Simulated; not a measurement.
# AlH₂+ (triplet): PBE0, B3LYP, wB97X-V over a scan of the distance Al1–H2, cc-pVTZ, part 2 of 3

Gaussian basis; cc-pVTZ, all electrons in the functionals. The steps go on from the part before.

## 14. B3LYP, 1.570 Å

The input, in.yaml:

```yaml
crystal:
  periodic: [false, false, false]
  atoms:
    - {symbol: Al, position_ang: [0.000000, 0.002764, -0.097584]}
    - {symbol: H, position_ang: [0.000000, 0.822838, 1.241213]}
    - {symbol: H, position_ang: [0.000000, -0.896815, 1.371007]}
basis:
  gaussian: {orbitals: cc-pVTZ}
total_charge: 1
magnetization: {spin_polarized: true, initial_magnetization: 2}
hamiltonian: {xc: {name: B3LYP}}
```

Command:

```
$ dft run in.yaml --threads 1 --pin off --events-out ev --progress --plain --max-ram 2393MiB
```

Log, cut to the lines that bear on the results:

```text
Functional definition: B3LYP
  name "B3LYP"
  cite "Stephens, Devlin, Chabalowski & Frisch, J. Phys. Chem. 98, 11623 (1994) doi:10.1021/j100096a001"
  cite "Becke, Phys. Rev. A 38, 3098 (1988) doi:10.1103/PhysRevA.38.3098"
  cite "Lee, Yang & Parr, Phys. Rev. B 37, 785 (1988) doi:10.1103/PhysRevB.37.785"
  cite "Vosko, Wilk & Nusair, Can. J. Phys. 58, 1200 (1980) doi:10.1139/p80-159"
[...]
405 factors; their error is unknown
[...]
mean field -6618.35876112 eV, -243.2201983866 hartree, gradient 3.2e-5 eV, S^2 2.007141; 0 other end points of the search recorded, 0 dependent functions left out
reference -6618.35895669 eV, -243.2202055735 hartree; 8, 6 occupied and 54, 56 virtual orbitals, 405 factors
Total energy: -6618.35895669 eV, -243.2202055735 hartree
```

Wall time 0.97 s (1 thread of Intel Xeon Platinum 8259CL at 2.50GHz, shared host).

From the report: ⟨S²⟩ of the determinant 2.007 (pure triplet: 2.00).

## 15. B3LYP, 1.722 Å

The input, in.yaml:

```yaml
crystal:
  periodic: [false, false, false]
  atoms:
    - {symbol: Al, position_ang: [0.000000, 0.000000, -0.102095]}
    - {symbol: H, position_ang: [0.000000, 0.899579, 1.366496]}
    - {symbol: H, position_ang: [0.000000, -0.899579, 1.366496]}
basis:
  gaussian: {orbitals: cc-pVTZ}
total_charge: 1
magnetization: {spin_polarized: true, initial_magnetization: 2}
hamiltonian: {xc: {name: B3LYP}}
```

The command is unchanged.

Log, cut to the lines that bear on the results:

```text
Functional definition: B3LYP
  name "B3LYP"
  cite "Stephens, Devlin, Chabalowski & Frisch, J. Phys. Chem. 98, 11623 (1994) doi:10.1021/j100096a001"
  cite "Becke, Phys. Rev. A 38, 3098 (1988) doi:10.1103/PhysRevA.38.3098"
  cite "Lee, Yang & Parr, Phys. Rev. B 37, 785 (1988) doi:10.1103/PhysRevB.37.785"
  cite "Vosko, Wilk & Nusair, Can. J. Phys. 58, 1200 (1980) doi:10.1139/p80-159"
[...]
405 factors; their error is unknown
[...]
mean field -6618.45155443 eV, -243.2236084776 hartree, gradient 6.7e-5 eV, S^2 2.008865; 0 other end points of the search recorded, 0 dependent functions left out
reference -6618.45175144 eV, -243.2236157178 hartree; 8, 6 occupied and 54, 56 virtual orbitals, 405 factors
Total energy: -6618.45175144 eV, -243.2236157178 hartree
```

It took 1 s on 1 thread of Intel Xeon Platinum 8259CL at 2.50GHz, shared host.

From the report: ⟨S²⟩ of the determinant 2.009 (pure triplet: 2.00).

## 16. B3LYP, 1.887 Å

The input, in.yaml:

```yaml
crystal:
  periodic: [false, false, false]
  atoms:
    - {symbol: Al, position_ang: [0.000000, -0.002992, -0.106980]}
    - {symbol: H, position_ang: [0.000000, 0.982664, 1.502135]}
    - {symbol: H, position_ang: [0.000000, -0.902571, 1.361611]}
basis:
  gaussian: {orbitals: cc-pVTZ}
total_charge: 1
magnetization: {spin_polarized: true, initial_magnetization: 2}
hamiltonian: {xc: {name: B3LYP}}
```

Launched as before.

Log, cut to the lines that bear on the results:

```text
Functional definition: B3LYP
  name "B3LYP"
  cite "Stephens, Devlin, Chabalowski & Frisch, J. Phys. Chem. 98, 11623 (1994) doi:10.1021/j100096a001"
  cite "Becke, Phys. Rev. A 38, 3098 (1988) doi:10.1103/PhysRevA.38.3098"
  cite "Lee, Yang & Parr, Phys. Rev. B 37, 785 (1988) doi:10.1103/PhysRevB.37.785"
  cite "Vosko, Wilk & Nusair, Can. J. Phys. 58, 1200 (1980) doi:10.1139/p80-159"
[...]
405 factors; their error is unknown
[...]
mean field -6618.41078901 eV, -243.2221103763 hartree, gradient 3.6e-5 eV, S^2 2.010732; 0 other end points of the search recorded, 0 dependent functions left out
reference -6618.41098728 eV, -243.2221176623 hartree; 8, 6 occupied and 54, 56 virtual orbitals, 405 factors
Total energy: -6618.41098728 eV, -243.2221176623 hartree
```

Run time: 1.1 s. Hardware: 1 thread of Intel Xeon Platinum 8259CL at 2.50GHz, shared host.

From the report: ⟨S²⟩ of the determinant 2.011 (pure triplet: 2.00).

From 1.722 Å: +0.9 kcal/mol.

## 17. B3LYP, 2.118 Å

The input, in.yaml:

```yaml
crystal:
  periodic: [false, false, false]
  atoms:
    - {symbol: Al, position_ang: [0.000000, -0.007186, -0.113827]}
    - {symbol: H, position_ang: [0.000000, 1.099131, 1.692270]}
    - {symbol: H, position_ang: [0.000000, -0.906765, 1.354764]}
basis:
  gaussian: {orbitals: cc-pVTZ}
total_charge: 1
magnetization: {spin_polarized: true, initial_magnetization: 2}
hamiltonian: {xc: {name: B3LYP}}
```

Same command.

Log, cut to the lines that bear on the results:

```text
Functional definition: B3LYP
  name "B3LYP"
  cite "Stephens, Devlin, Chabalowski & Frisch, J. Phys. Chem. 98, 11623 (1994) doi:10.1021/j100096a001"
  cite "Becke, Phys. Rev. A 38, 3098 (1988) doi:10.1103/PhysRevA.38.3098"
  cite "Lee, Yang & Parr, Phys. Rev. B 37, 785 (1988) doi:10.1103/PhysRevB.37.785"
  cite "Vosko, Wilk & Nusair, Can. J. Phys. 58, 1200 (1980) doi:10.1139/p80-159"
[...]
405 factors; their error is unknown
[...]
mean field -6618.29383197 eV, -243.2178122842 hartree, gradient 1.9e-5 eV, S^2 2.012193; 0 other end points of the search recorded, 0 dependent functions left out
reference -6618.29403387 eV, -243.2178197039 hartree; 8, 6 occupied and 54, 56 virtual orbitals, 405 factors
Total energy: -6618.29403387 eV, -243.2178197039 hartree
```

Run time: 1 s. Hardware: 1 thread of Intel Xeon Platinum 8259CL at 2.50GHz, shared host.

From the report: ⟨S²⟩ of the determinant 2.012 (pure triplet: 2.00).

From 1.722 Å: +3.6 kcal/mol.

## 18. B3LYP, 2.373 Å

The input, in.yaml:

```yaml
crystal:
  periodic: [false, false, false]
  atoms:
    - {symbol: Al, position_ang: [0.000000, -0.011816, -0.121385]}
    - {symbol: H, position_ang: [0.000000, 1.227698, 1.902160]}
    - {symbol: H, position_ang: [0.000000, -0.911395, 1.347206]}
basis:
  gaussian: {orbitals: cc-pVTZ}
total_charge: 1
magnetization: {spin_polarized: true, initial_magnetization: 2}
hamiltonian: {xc: {name: B3LYP}}
```

The command is unchanged.

Log, cut to the lines that bear on the results:

```text
Functional definition: B3LYP
  name "B3LYP"
  cite "Stephens, Devlin, Chabalowski & Frisch, J. Phys. Chem. 98, 11623 (1994) doi:10.1021/j100096a001"
  cite "Becke, Phys. Rev. A 38, 3098 (1988) doi:10.1103/PhysRevA.38.3098"
  cite "Lee, Yang & Parr, Phys. Rev. B 37, 785 (1988) doi:10.1103/PhysRevB.37.785"
  cite "Vosko, Wilk & Nusair, Can. J. Phys. 58, 1200 (1980) doi:10.1139/p80-159"
[...]
405 factors; their error is unknown
[...]
mean field -6618.19052672 eV, -243.2140158862 hartree, gradient 2.1e-5 eV, S^2 2.012122; 0 other end points of the search recorded, 0 dependent functions left out
reference -6618.19073024 eV, -243.2140233656 hartree; 8, 6 occupied and 54, 56 virtual orbitals, 405 factors
Total energy: -6618.19073024 eV, -243.2140233656 hartree
```

Wall time 1 s (1 thread of Intel Xeon Platinum 8259CL at 2.50GHz, shared host).

From the report: ⟨S²⟩ of the determinant 2.012 (pure triplet: 2.00).

From 1.722 Å: +6.0 kcal/mol.

## 19. B3LYP, 2.798 Å

The input, in.yaml:

```yaml
crystal:
  periodic: [false, false, false]
  atoms:
    - {symbol: Al, position_ang: [0.000000, -0.019532, -0.133983]}
    - {symbol: H, position_ang: [0.000000, 1.441976, 2.251976]}
    - {symbol: H, position_ang: [0.000000, -0.919111, 1.334608]}
basis:
  gaussian: {orbitals: cc-pVTZ}
total_charge: 1
magnetization: {spin_polarized: true, initial_magnetization: 2}
hamiltonian: {xc: {name: B3LYP}}
```

Launched as before.

Log, cut to the lines that bear on the results:

```text
Functional definition: B3LYP
  name "B3LYP"
  cite "Stephens, Devlin, Chabalowski & Frisch, J. Phys. Chem. 98, 11623 (1994) doi:10.1021/j100096a001"
  cite "Becke, Phys. Rev. A 38, 3098 (1988) doi:10.1103/PhysRevA.38.3098"
  cite "Lee, Yang & Parr, Phys. Rev. B 37, 785 (1988) doi:10.1103/PhysRevB.37.785"
  cite "Vosko, Wilk & Nusair, Can. J. Phys. 58, 1200 (1980) doi:10.1139/p80-159"
[...]
405 factors; their error is unknown
[...]
mean field -6618.09381062 eV, -243.2104616353 hartree, gradient 4.1e-5 eV, S^2 2.011394; 0 other end points of the search recorded, 0 dependent functions left out
reference -6618.09402128 eV, -243.2104693768 hartree; 8, 6 occupied and 54, 56 virtual orbitals, 405 factors
Total energy: -6618.09402128 eV, -243.2104693768 hartree
```

Wall time 0.87 s (1 thread of Intel Xeon Platinum 8259CL at 2.50GHz, shared host).

From the report: ⟨S²⟩ of the determinant 2.011 (pure triplet: 2.00).

From 1.722 Å: +8.2 kcal/mol.

## 20. B3LYP, 3.231 Å

The input, in.yaml:

```yaml
crystal:
  periodic: [false, false, false]
  atoms:
    - {symbol: Al, position_ang: [0.000000, -0.027394, -0.146817]}
    - {symbol: H, position_ang: [0.000000, 1.660288, 2.608376]}
    - {symbol: H, position_ang: [0.000000, -0.926973, 1.321774]}
basis:
  gaussian: {orbitals: cc-pVTZ}
total_charge: 1
magnetization: {spin_polarized: true, initial_magnetization: 2}
hamiltonian: {xc: {name: B3LYP}}
```

Launched as before.

Log, cut to the lines that bear on the results:

```text
Functional definition: B3LYP
  name "B3LYP"
  cite "Stephens, Devlin, Chabalowski & Frisch, J. Phys. Chem. 98, 11623 (1994) doi:10.1021/j100096a001"
  cite "Becke, Phys. Rev. A 38, 3098 (1988) doi:10.1103/PhysRevA.38.3098"
  cite "Lee, Yang & Parr, Phys. Rev. B 37, 785 (1988) doi:10.1103/PhysRevB.37.785"
  cite "Vosko, Wilk & Nusair, Can. J. Phys. 58, 1200 (1980) doi:10.1139/p80-159"
[...]
405 factors; their error is unknown
[...]
mean field -6618.03792309 eV, -243.2084078063 hartree, gradient 2.1e-5 eV, S^2 2.011210; 0 other end points of the search recorded, 0 dependent functions left out
reference -6618.03813845 eV, -243.2084157206 hartree; 8, 6 occupied and 54, 56 virtual orbitals, 405 factors
Total energy: -6618.03813845 eV, -243.2084157206 hartree
```

It took 0.88 s on 1 thread of Intel Xeon Platinum 8259CL at 2.50GHz, shared host.

From the report: ⟨S²⟩ of the determinant 2.011 (pure triplet: 2.00).

From 1.722 Å: +9.5 kcal/mol.

## 21. B3LYP, 3.875 Å

The input, in.yaml:

```yaml
crystal:
  periodic: [false, false, false]
  atoms:
    - {symbol: Al, position_ang: [0.000000, -0.039087, -0.165906]}
    - {symbol: H, position_ang: [0.000000, 1.984982, 3.138450]}
    - {symbol: H, position_ang: [0.000000, -0.938666, 1.302685]}
basis:
  gaussian: {orbitals: cc-pVTZ}
total_charge: 1
magnetization: {spin_polarized: true, initial_magnetization: 2}
hamiltonian: {xc: {name: B3LYP}}
```

The command is unchanged.

Log, cut to the lines that bear on the results:

```text
Functional definition: B3LYP
  name "B3LYP"
  cite "Stephens, Devlin, Chabalowski & Frisch, J. Phys. Chem. 98, 11623 (1994) doi:10.1021/j100096a001"
  cite "Becke, Phys. Rev. A 38, 3098 (1988) doi:10.1103/PhysRevA.38.3098"
  cite "Lee, Yang & Parr, Phys. Rev. B 37, 785 (1988) doi:10.1103/PhysRevB.37.785"
  cite "Vosko, Wilk & Nusair, Can. J. Phys. 58, 1200 (1980) doi:10.1139/p80-159"
[...]
405 factors; their error is unknown
[...]
mean field -6617.99203520 eV, -243.2067214576 hartree, gradient 2.9e-5 eV, S^2 2.011194; 0 other end points of the search recorded, 0 dependent functions left out
reference -6617.99226393 eV, -243.2067298631 hartree; 8, 6 occupied and 54, 56 virtual orbitals, 405 factors
Total energy: -6617.99226393 eV, -243.2067298631 hartree
```

Run time: 1.1 s. Hardware: 1 thread of Intel Xeon Platinum 8259CL at 2.50GHz, shared host.

From the report: ⟨S²⟩ of the determinant 2.011 (pure triplet: 2.00).

From 1.722 Å: +10.6 kcal/mol.

## 22. B3LYP, 4.586 Å

The input, in.yaml:

```yaml
crystal:
  periodic: [false, false, false]
  atoms:
    - {symbol: Al, position_ang: [0.000000, -0.051996, -0.186981]}
    - {symbol: H, position_ang: [0.000000, 2.343457, 3.723672]}
    - {symbol: H, position_ang: [0.000000, -0.951575, 1.281610]}
basis:
  gaussian: {orbitals: cc-pVTZ}
total_charge: 1
magnetization: {spin_polarized: true, initial_magnetization: 2}
hamiltonian: {xc: {name: B3LYP}}
```

Launched as before.

Log, cut to the lines that bear on the results:

```text
Functional definition: B3LYP
  name "B3LYP"
  cite "Stephens, Devlin, Chabalowski & Frisch, J. Phys. Chem. 98, 11623 (1994) doi:10.1021/j100096a001"
  cite "Becke, Phys. Rev. A 38, 3098 (1988) doi:10.1103/PhysRevA.38.3098"
  cite "Lee, Yang & Parr, Phys. Rev. B 37, 785 (1988) doi:10.1103/PhysRevB.37.785"
  cite "Vosko, Wilk & Nusair, Can. J. Phys. 58, 1200 (1980) doi:10.1139/p80-159"
[...]
405 factors; their error is unknown
[...]
mean field -6617.97097271 eV, -243.2059474251 hartree, gradient 3.0e-5 eV, S^2 2.011173; 0 other end points of the search recorded, 0 dependent functions left out
reference -6617.97121006 eV, -243.2059561479 hartree; 8, 6 occupied and 54, 56 virtual orbitals, 405 factors
Total energy: -6617.97121006 eV, -243.2059561479 hartree
```

Wall time 0.84 s (1 thread of Intel Xeon Platinum 8259CL at 2.50GHz, shared host).

From the report: ⟨S²⟩ of the determinant 2.011 (pure triplet: 2.00).

From 1.722 Å: +11.1 kcal/mol.

## 23. B3LYP, 5.942 Å

The input, in.yaml:

```yaml
crystal:
  periodic: [false, false, false]
  atoms:
    - {symbol: Al, position_ang: [0.000000, -0.076616, -0.227174]}
    - {symbol: H, position_ang: [0.000000, 3.027130, 4.839790]}
    - {symbol: H, position_ang: [0.000000, -0.976195, 1.241417]}
basis:
  gaussian: {orbitals: cc-pVTZ}
total_charge: 1
magnetization: {spin_polarized: true, initial_magnetization: 2}
hamiltonian: {xc: {name: B3LYP}}
```

Same command.

Log, cut to the lines that bear on the results:

```text
Functional definition: B3LYP
  name "B3LYP"
  cite "Stephens, Devlin, Chabalowski & Frisch, J. Phys. Chem. 98, 11623 (1994) doi:10.1021/j100096a001"
  cite "Becke, Phys. Rev. A 38, 3098 (1988) doi:10.1103/PhysRevA.38.3098"
  cite "Lee, Yang & Parr, Phys. Rev. B 37, 785 (1988) doi:10.1103/PhysRevB.37.785"
  cite "Vosko, Wilk & Nusair, Can. J. Phys. 58, 1200 (1980) doi:10.1139/p80-159"
[...]
405 factors; their error is unknown
[...]
mean field -6617.96129588 eV, -243.2055918082 hartree, gradient 3.0e-5 eV, S^2 2.011144; 0 other end points of the search recorded, 0 dependent functions left out
reference -6617.96154805 eV, -243.2056010752 hartree; 8, 6 occupied and 54, 56 virtual orbitals, 405 factors
Total energy: -6617.96154805 eV, -243.2056010752 hartree
```

It took 0.78 s on 1 thread of Intel Xeon Platinum 8259CL at 2.50GHz, shared host.

From the report: ⟨S²⟩ of the determinant 2.011 (pure triplet: 2.00).

From 1.722 Å: +11.3 kcal/mol.

## 24. wB97X-V, 1.382 Å

The input, in.yaml:

```yaml
crystal:
  periodic: [false, false, false]
  atoms:
    - {symbol: Al, position_ang: [0.000000, 0.006177, -0.092011]}
    - {symbol: H, position_ang: [0.000000, 0.728051, 1.086471]}
    - {symbol: H, position_ang: [0.000000, -0.893402, 1.376580]}
basis:
  gaussian: {orbitals: cc-pVTZ}
total_charge: 1
magnetization: {spin_polarized: true, initial_magnetization: 2}
hamiltonian: {xc: {name: wB97X-V}}
```

Launched as before.

Log, cut to the lines that bear on the results:

```text
Functional definition: wB97X-V
  name "wB97X-V"
  cite "Mardirossian & Head-Gordon, Phys. Chem. Chem. Phys. 16, 9904 (2014) doi:10.1039/C3CP54374A"
  cite "Becke, J. Chem. Phys. 107, 8554 (1997) doi:10.1063/1.475007"
  cite "Vydrov & Van Voorhis, J. Chem. Phys. 133, 244103 (2010) doi:10.1063/1.3521275"
[...]
      + integral(e_c_pw_opposite_spin*poly(b97_u_opposite, cos0, cos1)) + vv10(b, c)
402 factors; their error is unknown
105 factors; integrals over basis functions are off by at most 8.5e-5 eV
[...]
mean field -6615.81164642 eV, -243.1265936476 hartree, gradient 1.7e-5 eV, S^2 2.006783; 0 other end points of the search recorded, 0 dependent functions left out
reference -6615.81164758 eV, -243.1265936903 hartree; 8, 6 occupied and 54, 56 virtual orbitals, 402 factors
Total energy: -6615.81164758 eV, -243.1265936903 hartree
```

Run time: 3.6 s. Hardware: 1 thread of Intel Xeon Platinum 8259CL at 2.50GHz, shared host.

From the report: ⟨S²⟩ of the determinant 2.007 (pure triplet: 2.00).

## 25. wB97X-V, 1.570 Å

The input, in.yaml:

```yaml
crystal:
  periodic: [false, false, false]
  atoms:
    - {symbol: Al, position_ang: [0.000000, 0.002764, -0.097584]}
    - {symbol: H, position_ang: [0.000000, 0.822838, 1.241213]}
    - {symbol: H, position_ang: [0.000000, -0.896815, 1.371007]}
basis:
  gaussian: {orbitals: cc-pVTZ}
total_charge: 1
magnetization: {spin_polarized: true, initial_magnetization: 2}
hamiltonian: {xc: {name: wB97X-V}}
```

Launched as before.

Log, cut to the lines that bear on the results:

```text
Functional definition: wB97X-V
  name "wB97X-V"
  cite "Mardirossian & Head-Gordon, Phys. Chem. Chem. Phys. 16, 9904 (2014) doi:10.1039/C3CP54374A"
  cite "Becke, J. Chem. Phys. 107, 8554 (1997) doi:10.1063/1.475007"
  cite "Vydrov & Van Voorhis, J. Chem. Phys. 133, 244103 (2010) doi:10.1063/1.3521275"
[...]
      + integral(e_c_pw_opposite_spin*poly(b97_u_opposite, cos0, cos1)) + vv10(b, c)
402 factors; their error is unknown
105 factors; integrals over basis functions are off by at most 1.0e-4 eV
[...]
mean field -6616.34808737 eV, -243.1463074891 hartree, gradient 2.3e-5 eV, S^2 2.008789; 0 other end points of the search recorded, 0 dependent functions left out
reference -6616.34808826 eV, -243.1463075218 hartree; 8, 6 occupied and 54, 56 virtual orbitals, 402 factors
Total energy: -6616.34808826 eV, -243.1463075218 hartree
```

Wall time 3.6 s (1 thread of Intel Xeon Platinum 8259CL at 2.50GHz, shared host).

From the report: ⟨S²⟩ of the determinant 2.009 (pure triplet: 2.00).

## 26. wB97X-V, 1.722 Å

The input, in.yaml:

```yaml
crystal:
  periodic: [false, false, false]
  atoms:
    - {symbol: Al, position_ang: [0.000000, 0.000000, -0.102095]}
    - {symbol: H, position_ang: [0.000000, 0.899579, 1.366496]}
    - {symbol: H, position_ang: [0.000000, -0.899579, 1.366496]}
basis:
  gaussian: {orbitals: cc-pVTZ}
total_charge: 1
magnetization: {spin_polarized: true, initial_magnetization: 2}
hamiltonian: {xc: {name: wB97X-V}}
```

Same command.

Log, cut to the lines that bear on the results:

```text
Functional definition: wB97X-V
  name "wB97X-V"
  cite "Mardirossian & Head-Gordon, Phys. Chem. Chem. Phys. 16, 9904 (2014) doi:10.1039/C3CP54374A"
  cite "Becke, J. Chem. Phys. 107, 8554 (1997) doi:10.1063/1.475007"
  cite "Vydrov & Van Voorhis, J. Chem. Phys. 133, 244103 (2010) doi:10.1063/1.3521275"
[...]
      + integral(e_c_pw_opposite_spin*poly(b97_u_opposite, cos0, cos1)) + vv10(b, c)
402 factors; their error is unknown
105 factors; integrals over basis functions are off by at most 1.2e-4 eV
[...]
mean field -6616.43306679 eV, -243.1494304250 hartree, gradient 6.6e-6 eV, S^2 2.011141; 0 other end points of the search recorded, 0 dependent functions left out
reference -6616.43306749 eV, -243.1494304509 hartree; 8, 6 occupied and 54, 56 virtual orbitals, 402 factors
Total energy: -6616.43306749 eV, -243.1494304509 hartree
```

Run time: 3.4 s. Hardware: 1 thread of Intel Xeon Platinum 8259CL at 2.50GHz, shared host.

From the report: ⟨S²⟩ of the determinant 2.011 (pure triplet: 2.00).

## 27. wB97X-V, 1.887 Å

The input, in.yaml:

```yaml
crystal:
  periodic: [false, false, false]
  atoms:
    - {symbol: Al, position_ang: [0.000000, -0.002992, -0.106980]}
    - {symbol: H, position_ang: [0.000000, 0.982664, 1.502135]}
    - {symbol: H, position_ang: [0.000000, -0.902571, 1.361611]}
basis:
  gaussian: {orbitals: cc-pVTZ}
total_charge: 1
magnetization: {spin_polarized: true, initial_magnetization: 2}
hamiltonian: {xc: {name: wB97X-V}}
```

Same command.

Log, cut to the lines that bear on the results:

```text
Functional definition: wB97X-V
  name "wB97X-V"
  cite "Mardirossian & Head-Gordon, Phys. Chem. Chem. Phys. 16, 9904 (2014) doi:10.1039/C3CP54374A"
  cite "Becke, J. Chem. Phys. 107, 8554 (1997) doi:10.1063/1.475007"
  cite "Vydrov & Van Voorhis, J. Chem. Phys. 133, 244103 (2010) doi:10.1063/1.3521275"
[...]
      + integral(e_c_pw_opposite_spin*poly(b97_u_opposite, cos0, cos1)) + vv10(b, c)
402 factors; their error is unknown
105 factors; integrals over basis functions are off by at most 1.2e-4 eV
[...]
mean field -6616.38452625 eV, -243.1476465930 hartree, gradient 4.3e-5 eV, S^2 2.013797; 0 other end points of the search recorded, 0 dependent functions left out
reference -6616.38452683 eV, -243.1476466143 hartree; 8, 6 occupied and 54, 56 virtual orbitals, 402 factors
Total energy: -6616.38452683 eV, -243.1476466143 hartree
```

It took 3.8 s on 1 thread of Intel Xeon Platinum 8259CL at 2.50GHz, shared host.

From the report: ⟨S²⟩ of the determinant 2.014 (pure triplet: 2.00).

From 1.722 Å: +1.1 kcal/mol.

## 28. wB97X-V, 2.118 Å

The input, in.yaml:

```yaml
crystal:
  periodic: [false, false, false]
  atoms:
    - {symbol: Al, position_ang: [0.000000, -0.007186, -0.113827]}
    - {symbol: H, position_ang: [0.000000, 1.099131, 1.692270]}
    - {symbol: H, position_ang: [0.000000, -0.906765, 1.354764]}
basis:
  gaussian: {orbitals: cc-pVTZ}
total_charge: 1
magnetization: {spin_polarized: true, initial_magnetization: 2}
hamiltonian: {xc: {name: wB97X-V}}
```

The command is unchanged.

Log, cut to the lines that bear on the results:

```text
Functional definition: wB97X-V
  name "wB97X-V"
  cite "Mardirossian & Head-Gordon, Phys. Chem. Chem. Phys. 16, 9904 (2014) doi:10.1039/C3CP54374A"
  cite "Becke, J. Chem. Phys. 107, 8554 (1997) doi:10.1063/1.475007"
  cite "Vydrov & Van Voorhis, J. Chem. Phys. 133, 244103 (2010) doi:10.1063/1.3521275"
[...]
      + integral(e_c_pw_opposite_spin*poly(b97_u_opposite, cos0, cos1)) + vv10(b, c)
402 factors; their error is unknown
105 factors; integrals over basis functions are off by at most 1.3e-4 eV
[...]
mean field -6616.26940006 eV, -243.1434157836 hartree, gradient 5.9e-5 eV, S^2 2.015646; 0 other end points of the search recorded, 0 dependent functions left out
reference -6616.26940061 eV, -243.1434158039 hartree; 8, 6 occupied and 54, 56 virtual orbitals, 402 factors
Total energy: -6616.26940061 eV, -243.1434158039 hartree
```

Run time: 3.3 s. Hardware: 1 thread of Intel Xeon Platinum 8259CL at 2.50GHz, shared host.

From the report: ⟨S²⟩ of the determinant 2.016 (pure triplet: 2.00).

From 1.722 Å: +3.8 kcal/mol.

[end of part 2 of 3]
